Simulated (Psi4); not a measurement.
**SF2 (sulfur difluoride): HF/def2-TZVP**

What is the vertical singlet–triplet gap of SF2 (sulfur difluoride) at HF/def2-TZVP? 

The calculation is run with Psi4 1.11.

3 further runs of the same task are left out: 3 set aside as unsound or not needed.

**Experimental background.**

NIST CCCBDB quotes, for the gas: dipole moment 1.05 D.

The runs below are set against these values where they give the same quantity.

**1. The structure to begin with**

SF2: 3 atoms, total charge 0, spin state singlet. SMILES: `FSF`. The shape is that of a PBE0-D4/def2-TZVP optimisation.

Bond lengths: F1–S2 1.590 Å, S2–F3 1.590 Å. Angles: F1–S2–F3 98.6°.

**2. Energy and forces at HF/def2-TZVP**

f2s.xyz reads:

```xyz
3
F2S
F      0.440140     1.116450     0.365400
S     -0.601990     0.126530    -0.315250
F      0.161840    -1.242970    -0.050150
```

run.py reads:

```python
import numpy as np
from ase.calculators.psi4 import Psi4
from ase.io import read

mol = read('f2s.xyz')
calc = Psi4(atoms=mol, method='hf', basis='def2-TZVP', memory='2200MB', num_threads=1, charge=0, multiplicity=1, label='f2s')
calc.psi4.set_options({'puream': True, 'e_convergence': 1e-09, 'd_convergence': 1e-08, 'scf_type': 'pk'})
mol.calc = calc

forces = mol.get_forces()
print(f'energy: {mol.get_potential_energy():.6f} eV')
print('forces / eV A^-1')
print(np.round(forces, 5))
```

Run with:

```sh
$ python run.py
```

f2s.dat:

```text
[...]
  Running in c1 symmetry.
[...]
  Nuclear repulsion =  113.601141047721853
[...]
  Multiplicity = 1
[...]
  Nalpha       = 17
  Nbeta        = 17
[...]
    Number of basis functions: 99
[...]
   @RHF iter   1:  -596.39668458310416   -4.22781e-01   3.89350e-03 ADIIS/DIIS
[...]
   @RHF iter  11:  -596.44961977484877   -1.93268e-12   2.94880e-09 DIIS
[...]
    Orbital Energies [Eh]
    ---------------------
    Doubly Occupied:
       1A    -92.112866     2A    -26.346784     3A    -26.346772
       4A     -9.102481     5A     -6.783522     6A     -6.782023
       7A     -6.779677     8A     -1.672335     9A     -1.630622
      10A     -0.986651    11A     -0.775199    12A     -0.751412
      13A     -0.749702    14A     -0.705347    15A     -0.671274
      16A     -0.603687    17A     -0.396210
[...]
  @RHF Final Energy:  -596.44961977484877
   => Energetics <=
    Nuclear Repulsion Energy =            113.6011410477218533
    One-Electron Energy =               -1053.7083945491501709
    Two-Electron Energy =                 343.6576337265795473
    Total Energy =                       -596.4496197748487702
[...]
 Multipole Moments:
 ------------------------------------------------------------------------------------
     Multipole            Electronic (a.u.)      Nuclear  (a.u.)        Total (a.u.)
 ------------------------------------------------------------------------------------
 L = 1.  Multiply by 2.5417464519 to convert [e a0] to [Debye]
 Dipole X            :          0.3031656           -0.7914226           -0.4882570
 Dipole Y            :         -0.0637286            0.1663427            0.1026141
 Dipole Z            :          0.1587616           -0.4144543           -0.2556927
 Magnitude           :                                                    0.5606276
[...]
  -Total Gradient:
     Atom            X                  Y                   Z
    ------   -----------------  -----------------  -----------------
       1        0.014363370412     0.017559191205     0.009818109932
       2       -0.023988335158     0.005039764161    -0.012562515732
       3        0.009624964746    -0.022598955366     0.002744405799
[...]
```

On the terminal:

```text
energy: -16230.220848 eV
forces / eV A^-1
[[-0.73859 -0.90293 -0.50487]
 [ 1.23353 -0.25916  0.64599]
 [-0.49494  1.16208 -0.14112]]
```

Run time: 20 s. Hardware: 1 thread of Intel Xeon at 2.50GHz (Skylake/Cascade Lake), shared host; peak memory 0.4 GiB.

**3. The triplet at the same level**

f2s.json reads:

```json
{
  "schema_name": "qcschema_input",
  "schema_version": 1,
  "molecule": {
    "schema_name": "qcschema_molecule",
    "schema_version": 2,
    "symbols": ["F", "S", "F"],
    "geometry": [0.83174406, 2.10978473, 0.69050593, -1.13759623, 0.23910705, -0.59573616, 0.30583328, -2.34887288, -0.09476977],
    "molecular_charge": 0,
    "molecular_multiplicity": 3,
    "fix_symmetry": "c1"
  },
  "driver": "gradient",
  "model": {
    "method": "hf",
    "basis": "def2-TZVP"
  },
  "keywords": {
    "reference": "uhf",
    "puream": true,
    "e_convergence": 1e-09,
    "d_convergence": 1e-08,
    "scf_type": "pk",
    "maxiter": 100,
    "scf_properties": ["MAYER_INDICES", "DIPOLE", "MULLIKEN_CHARGES"]
  }
}
```

Run with:

```sh
$ psi4 --qcschema f2s.json -n 1 --memory 2200MB
```

stdout, shortened:

```text
[...]
  Running in c1 symmetry.
[...]
  Nuclear repulsion =  113.601141045020285
[...]
  Multiplicity = 3
[...]
  Nalpha       = 18
  Nbeta        = 16
[...]
    Number of basis functions: 99
[...]
   @UHF iter   1:  -596.28389948464485   -3.09996e-01   4.21444e-03 ADIIS/DIIS
[...]
   @UHF iter  14:  -596.35814824439649   -7.95808e-12   9.88570e-09 DIIS
[...]
   @S^2 Observed:                2.030828187E+00
[...]
  @UHF Final Energy:  -596.35814824439649
   => Energetics <=
    Nuclear Repulsion Energy =            113.6011410450202845
    One-Electron Energy =               -1053.4040573323381977
    Two-Electron Energy =                 343.4447680429212824
    Total Energy =                       -596.3581482443966024
  UHF NO Occupations:
  HONO-2 :   16  A 1.9874533
  HONO-1 :   17  A 1.0000000
[...]
 Multipole Moments:
 ------------------------------------------------------------------------------------
     Multipole            Electronic (a.u.)      Nuclear  (a.u.)        Total (a.u.)
 ------------------------------------------------------------------------------------
 L = 1.  Multiply by 2.5417464519 to convert [e a0] to [Debye]
 Dipole X            :          0.4961553           -0.8932284           -0.3970732
 Dipole Y            :         -0.0928518            0.1671378            0.0742860
 Dipole Z            :         -0.0000000            0.0000000           -0.0000000
 Magnitude           :                                                    0.4039623
[...]
  Mulliken Charges: (a.u.)
   Center  Symbol    Alpha    Beta     Spin     Total
       1     F     4.67254  4.58957  0.08297 -0.26211
       2     S     8.65493  6.82087  1.83406  0.52421
       3     F     4.67253  4.58957  0.08297 -0.26210
   Total alpha = 18.00000, Total beta = 16.00000, Total charge = -0.00000
  Mayer Bond Indices:
  Total Bond Index:
  Irrep: 1 Size: 3 x 3
[...]
  -Total Gradient:
     Atom            X                  Y                   Z
    ------   -----------------  -----------------  -----------------
       1       -0.041801411603     0.031718268616     0.000000000000
       2        0.092242146376    -0.017258205643    -0.000000000000
       3       -0.050440734765    -0.014460062974     0.000000000000
[...]
```

The result, in JSON:

```text
{
 "driver": "gradient",
 "model": {
  "method": "hf",
  "basis": "def2-TZVP"
 },
 "success": true,
 "return_result": [-0.04180141160347109, 0.03171826861585858, 8.350831320405082e-17, 0.09224214637553219, -0.017258205643078166, -2.1168460555234688e-16, -0.05044073476513622, -0.014460062973610854, 1.2817629234879225e-16],
 "properties": {
  "calcinfo_nbasis": 99,
  "calcinfo_nmo": 99,
  "calcinfo_nalpha": 18,
  "calcinfo_nbeta": 16,
  "calcinfo_natom": 3,
  "nuclear_repulsion_energy": 113.60114104502028,
  "return_energy": -596.3581482443965,
  "return_gradient": [-0.04180141160347109, 0.03171826861585858, 8.350831320405082e-17, 0.09224214637553219, -0.017258205643078166, -2.1168460555234688e-16, -0.05044073476513622, -0.014460062973610854, 1.2817629234879225e-16],
  "scf_one_electron_energy": -1053.4040573323382,
  "scf_two_electron_energy": 343.4447680429213,
  "scf_dipole_moment": [-0.39707316887165867, 0.07428597107047352, -1.2477809940137264e-15],
  "scf_total_energy": -596.3581482443965,
  "scf_total_gradient": [-0.04180141160347109, 0.03171826861585858, 8.350831320405082e-17, 0.09224214637553219, -0.017258205643078166, -2.1168460555234688e-16, -0.05044073476513622, -0.014460062973610854, 1.2817629234879225e-16],
  "scf_iterations": 14
 }
}
```

Run time: 19 s. Hardware: 1 thread of Intel Xeon at 2.50GHz (Skylake/Cascade Lake), shared host; peak memory 0.39 GiB.

**4. Results**

At HF/def2-TZVP:

| quantity | value |
| --- | --- |
| singlet: total energy | -596.44962 Eh |
| singlet: dipole moment | 1.42 D |
| singlet: HOMO energy | -10.78 eV |
| singlet: LUMO energy | 2.48 eV |
| singlet: HOMO–LUMO gap | 13.26 eV |
| singlet: largest force on an atom | 1.416 eV/Å |
| triplet: total energy | -596.35815 Eh |
| triplet: dipole moment | 1.03 D |
| triplet: HOMO energy (highest over α and β) | -8.18 eV |
| triplet: LUMO energy (lowest over α and β) | 0.24 eV |
| triplet: ⟨S²⟩ | 2.031 |
| triplet: largest force on an atom | 4.826 eV/Å |
| vertical energy of the triplet above the singlet | 2.489 eV |

In words: At this shape the triplet lies 2.49 eV (240 kJ/mol) above the singlet. The largest force (singlet) is 1.42 eV/Å: the shape isn't a stationary point for this species at this level. At HF/def2-TZVP: The measured dipole moment is 1.05 D (NIST CCCBDB); the computed value is 0.37 D (36 %) too high.
